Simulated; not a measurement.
**SiH4 (singlet): correlated methods under varied settings**

Aim: run SiH4 (singlet) at one geometry under a spread of methods and options, and see what each costs and gives.

Method: the settings change from run to run; program: unnamed code, Gaussian basis.

10 further runs of the same task are left out: 3 that didn't finish, 7 set aside as unsound or not needed.

### Step 1. The system

The geometry is a PBE0/def2-TZVP stationary point (not a proven minimum).

5 atoms, charge 0, spin multiplicity 1.

Atoms are counted from 1 here; the program's logs count them from 0.

Bond lengths: Si1–H2 1.485 Å, Si1–H3 1.485 Å, Si1–H4 1.485 Å, Si1–H5 1.485 Å. Angles: H2–Si1–H3 109.5°, H2–Si1–H4 109.5°, H2–Si1–H5 109.5°, H3–Si1–H4 109.5°, H3–Si1–H5 109.5°, H4–Si1–H5 109.5°.

### Step 2. CCSDT on UHF/def2-SVP

in.yaml reads:

```yaml
crystal:
  periodic: [false, false, false]
  atoms:
    - {symbol: Si, position_ang: [0.000000, 0.000000, 0.000000]}
    - {symbol: H, position_ang: [0.855850, 0.858745, 0.856831]}
    - {symbol: H, position_ang: [-0.859551, -0.854424, 0.857445]}
    - {symbol: H, position_ang: [-0.854730, 0.855535, -0.861149]}
    - {symbol: H, position_ang: [0.858431, -0.859856, -0.853127]}
basis:
  gaussian: {orbitals: def2-SVP}
magnetization: {spin_polarized: true, initial_magnetization: 0}
correlation: {method: ccsdt, electrons: outside_noble_gas}
accuracy: high
scf: {lower_state_search: off}
```

Command:

```sh
> dft run in.yaml --threads 1 --pin off --events-out ev --progress --plain --max-ram 2393MiB
```

What it wrote, shortened:

```text
Functional definition: HF
  name "HF"
  cite "Fock, Z. Phys. 61, 126 (1930) doi:10.1007/BF01340294"
  parent pbe
[...]
778 factors; integrals over basis functions are off by at most 3.0e-9 eV
[...]
mean field -7922.70153394 eV, -291.1539111725 hartree, gradient 1.4e-8 eV, S^2 0.000000; 0 other end points of the search recorded, 0 dependent functions left out
5 core orbitals not correlated: weight in the atoms' cores, before any rotation towards them, 1.000 or more for the frozen orbitals, at most 0.000 for the correlated occupied ones
reference -7922.70153394 eV, -291.1539111725 hartree; 4, 4 occupied and 29, 29 virtual orbitals, 778 factors
second order -3.14454199 eV of doubles, -0.00000000 eV of singles
cycle   1  -3.74808025 eV  change   -6.0e-1 eV  update   5.7e-2
[...]
cycle  17  -4.04164295 eV  change   3.0e-10 eV  update  4.1e-10
Total energy: -7926.74317690 eV, -291.3024388114 hartree
Checks for a lower state left out: stability, starts, cluster_reference, orbital_swaps, neighbouring_geometries, increment
```

It took 4 s on 1 thread of Arm Neoverse V1, shared host.

From the report: ⟨S²⟩ of the determinant 0.000 (pure singlet: 0.00); correlation -4.0416 eV; T1 0.010; largest double amplitude 0.04.

### Step 3. MP2 on RHF/6-31G*

Changes to in.yaml since step 2:

```diff
@@ -9,6 +9,6 @@
 basis:
-  gaussian: {orbitals: def2-SVP}
-magnetization: {spin_polarized: true, initial_magnetization: 0}
-correlation: {method: ccsdt, electrons: outside_noble_gas}
+  gaussian: {orbitals: "6-31G*"}
+magnetization: {spin_polarized: false}
+hamiltonian: {pseudopotentials: {relativity: none}}
+correlation: {method: mp2, electrons: outside_noble_gas}
 accuracy: high
-scf: {lower_state_search: off}
```

Same command.

What it wrote:

```text
Functional definition: HF
  name "HF"
  cite "Fock, Z. Phys. 61, 126 (1930) doi:10.1007/BF01340294"
  parent pbe
  exchange = exact_x
  correlation = 0
555 factors; integrals over basis functions are off by at most 4.4e-9 eV
mean field evaluation 1: about -7924.1480 eV, gradient 9.1e0 eV
mean field evaluation 2: about -7924.1540 eV, gradient 9.1e0 eV
mean field evaluation 4: about -7924.6356 eV, gradient 2.9e-1 eV
mean field evaluation 8: about -7924.6360 eV, gradient 2.4e-5 eV
mean field -7924.63597455 eV, -291.2250005534 hartree, gradient 2.3e-8 eV, S^2 0.000000; 0 other end points of the search recorded, 0 dependent functions left out
5 core orbitals not correlated: weight in the atoms' cores, before any rotation towards them, 1.000 or more for the frozen orbitals, at most 0.000 for the correlated occupied ones
reference -7924.63597455 eV, -291.2250005534 hartree; 4, 4 occupied and 18, 18 virtual orbitals, 555 factors
second order -2.23462031 eV of doubles, -0.00000000 eV of singles
Total energy: -7926.87059486 eV, -291.3071213352 hartree
```

Wall time 0.18 s (1 thread of Arm Neoverse V1, shared host).

### Step 4. MRCISD+Q(relaxed)(2,8)/6-31G

Changes to in.yaml since step 3:

```diff
@@ -9,6 +9,3 @@
 basis:
-  gaussian: {orbitals: "6-31G*"}
-magnetization: {spin_polarized: false}
-hamiltonian: {pseudopotentials: {relativity: none}}
-correlation: {method: mp2, electrons: outside_noble_gas}
-accuracy: high
+  gaussian: {orbitals: 6-31G, fitting: {mean_field: def2-universal-jkfit}}
+correlation: {method: fic_mrcisd_q_relaxed, electrons: valence, active_space: {window: {electrons: 2, orbitals: 8}}}
```

The command is unchanged.

What it wrote, shortened:

```text
Functional definition: HF
  name "HF"
  cite "Fock, Z. Phys. 61, 126 (1930) doi:10.1007/BF01340294"
  parent pbe
[...]
200 factors; integrals over basis functions are off by at most 8.1e-2 eV
[...]
mean field -7923.24429927 eV, -291.1738574302 hartree, gradient 9.0e-7 eV, S^2 0.000000; 0 other end points of the search recorded, 0 dependent functions left out
reference -7923.24429927 eV, -291.1738574302 hartree; 9, 9 occupied and 12, 12 virtual orbitals, 200 factors
state -7923.73016597 eV, -291.1917127021 hartree
contracted CI cycle   1: correlation 0.00000000 eV, 0.0000000000 hartree, residual 8.98e0 eV
contracted CI cycle   2: correlation -1.67442172 eV, -0.0615338634 hartree, residual 1.99e0 eV
contracted CI cycle   3: correlation -1.77481511 eV, -0.0652232523 hartree, residual 5.97e-1 eV
contracted CI cycle   4: correlation -1.78305267 eV, -0.0655259770 hartree, residual 1.76e-1 eV
contracted CI cycle   5: correlation -1.78366656 eV, -0.0655485369 hartree, residual 5.14e-2 eV
contracted CI cycle   6: correlation -1.78372574 eV, -0.0655507117 hartree, residual 1.94e-2 eV
contracted CI cycle   7: correlation -1.78373400 eV, -0.0655510155 hartree, residual 8.04e-3 eV
contracted CI cycle   8: correlation -1.78373534 eV, -0.0655510647 hartree, residual 2.95e-3 eV
contracted CI cycle   9: correlation -1.78373551 eV, -0.0655510708 hartree, residual 9.96e-4 eV
state -7923.73016597 eV, -291.1917127021 hartree; corrected -7925.59707542 eV, -291.2603203589 hartree
WARN: 3 active orbitals are nearly empty or full. The corrections depend on them more than the energy does, and are more stable in an active space without them
Total energy: -7925.59707542 eV, -291.2603203589 hartree
```

Wall time 2.9 s (1 thread of Arm Neoverse V1, shared host).

From the report: 40 determinants; active occupations 1.97, 0.02, 0.00, 0.00, 0.00, 0.00, 0.00, 0.00. The report marks this result as in doubt.

### Step 5. BCCD on RHF/def2-SVP

Changes to in.yaml since step 4:

```diff
@@ -9,3 +9,5 @@
 basis:
-  gaussian: {orbitals: 6-31G, fitting: {mean_field: def2-universal-jkfit}}
-correlation: {method: fic_mrcisd_q_relaxed, electrons: valence, active_space: {window: {electrons: 2, orbitals: 8}}}
+  gaussian: {orbitals: def2-SVP}
+magnetization: {spin_polarized: false}
+correlation: {method: bccd, electrons: outside_noble_gas}
+scf: {lower_state_search: off}
```

Launched as before.

What it wrote, shortened:

```text
Functional definition: HF
  name "HF"
  cite "Fock, Z. Phys. 61, 126 (1930) doi:10.1007/BF01340294"
  parent pbe
[...]
370 factors; integrals over basis functions are off by at most 1.3e-3 eV
[...]
mean field -7922.70151665 eV, -291.1539105370 hartree, gradient 4.6e-7 eV, S^2 0.000000; 0 other end points of the search recorded, 0 dependent functions left out
5 core orbitals not correlated: weight in the atoms' cores, before any rotation towards them, 1.000 or more for the frozen orbitals, at most 0.000 for the correlated occupied ones
reference -7922.70151665 eV, -291.1539105370 hartree; 4, 4 occupied and 29, 29 virtual orbitals, 370 factors
second order -3.14452848 eV of doubles, -0.00000000 eV of singles
cycle   1  -3.75338855 eV  change   -6.1e-1 eV  update   5.3e-2
[...]
cycle   8  -3.95838436 eV  change   -2.1e-6 eV  update   2.5e-6
Total energy: -7926.65990101 eV, -291.2993784790 hartree
Checks for a lower state left out: stability, starts, cluster_reference, orbital_swaps, neighbouring_geometries, increment
```

Run time: 0.27 s. Hardware: 1 thread of Arm Neoverse V1, shared host.

From the report: correlation -3.9584 eV; largest double amplitude 0.03.

### Step 6. CCSD(T) on RHF/def2-TZVP

Changes to in.yaml since step 5:

```diff
@@ -9,5 +9,4 @@
 basis:
-  gaussian: {orbitals: def2-SVP}
+  gaussian: {orbitals: def2-TZVP}
 magnetization: {spin_polarized: false}
-correlation: {method: bccd, electrons: outside_noble_gas}
-scf: {lower_state_search: off}
+correlation: {method: ccsd_t, electrons: all}
```

Launched as before.

What it wrote, shortened:

```text
Functional definition: HF
  name "HF"
  cite "Fock, Z. Phys. 61, 126 (1930) doi:10.1007/BF01340294"
  parent pbe
[...]
414 factors; integrals over basis functions are off by at most 8.7e-4 eV
[...]
mean field -7925.52838172 eV, -291.2577959122 hartree, gradient 1.4e-6 eV, S^2 0.000000; 0 other end points of the search recorded, 0 dependent functions left out
reference -7925.52838172 eV, -291.2577959122 hartree; 9, 9 occupied and 52, 52 virtual orbitals, 414 factors
second order -6.38501724 eV of doubles, -0.00000000 eV of singles
cycle   1  -7.01010512 eV  change   -6.3e-1 eV  update   5.6e-2
[...]
cycle   8  -7.25044582 eV  change    1.9e-6 eV  update   3.5e-6
perturbative correction -0.12275774 eV, -0.0045112638 hartree
Total energy: -7932.90158529 eV, -291.5287561456 hartree
```

Run time: 0.84 s. Hardware: 1 thread of Arm Neoverse V1, shared host.

From the report: correlation -7.3732 eV; T1 0.008; largest double amplitude 0.03.

### Step 7. CCSDT(Q)/B/STO-3G

Changes to in.yaml since step 6:

```diff
@@ -9,4 +9,5 @@
 basis:
-  gaussian: {orbitals: def2-TZVP}
-magnetization: {spin_polarized: false}
-correlation: {method: ccsd_t, electrons: all}
+  gaussian: {orbitals: STO-3G}
+magnetization: {spin_polarized: true, initial_magnetization: 0}
+hamiltonian: {xc: {name: PBE0}}
+correlation: {method: ccsdt_q_b, electrons: all}
```

Same command.

What it wrote, shortened:

```text
Functional definition: PBE0
  name "PBE0"
  cite "Adamo & Barone, J. Chem. Phys. 110, 6158 (1999) doi:10.1063/1.478522"
  cite "Perdew, Burke & Ernzerhof, Phys. Rev. Lett. 77, 3865 (1996) doi:10.1103/PhysRevLett.77.3865"
  parent pbe
[...]
204 factors; integrals over basis functions are off by at most 2.5e-8 eV
[...]
mean field -7847.50439819 eV, -288.3904674039 hartree, gradient 2.7e-8 eV, S^2 0.000000; 0 other end points of the search recorded, 0 dependent functions left out
reference -7834.28341776 eV, -287.9046053348 hartree; 9, 9 occupied and 4, 4 virtual orbitals, 204 factors
second order -1.39885149 eV of doubles, -0.11288015 eV of singles
cycle   1  -1.90085928 eV  change   -3.9e-1 eV  update   5.2e-2
[...]
cycle   9  -2.14349867 eV  change    3.3e-7 eV  update   5.1e-7
perturbative correction -0.00054143 eV, -0.0000198971 hartree
Total energy: -7836.42745786 eV, -287.9833973552 hartree
```

Wall time 5.5 s (1 thread of Arm Neoverse V1, shared host); peak memory 0.27 GiB.

From the report: ⟨S²⟩ of the determinant 0.000 (pure singlet: 0.00); correlation -2.1440 eV; T1 0.007; largest double amplitude 0.07. The orbitals are Kohn-Sham ones, so correlation energy and T1 don't compare with those on Hartree-Fock orbitals.

### Step 8. All runs side by side

 † marks a result that the program doubts.

```
                               level         correlated  functions  energy (eV)    time
               CCSDT on UHF/def2-SVP  outside noble gas         38   -7926.7432     4 s
                   MP2 on RHF/6-31G*  outside noble gas         27   -7926.8706  0.18 s
      MRCISD+Q(relaxed)(2,8)/6-31G †            valence         21   -7925.5971   2.9 s
                BCCD on RHF/def2-SVP  outside noble gas         38   -7926.6599  0.27 s
            CCSD(T) on RHF/def2-TZVP                all         61   -7932.9016  0.84 s
CCSDT(Q)/B/STO-3G (on PBE0 orbitals)                all         13   -7836.4275   5.5 s
```

### Step 9. What came out

```
quantity                                        value
    runs                                            6
quickest                    MP2 on RHF/6-31G*, 0.18 s
 slowest  CCSDT(Q)/B/STO-3G (on PBE0 orbitals), 5.5 s
```

**Reading.** Total energies in different bases, with other cores or another treatment of relativity can't be set against each other. CCSDT(Q)/B/STO-3G (on PBE0 orbitals) took 31 times as long as MP2 on RHF/6-31G*; the jobs differ in more than the method.
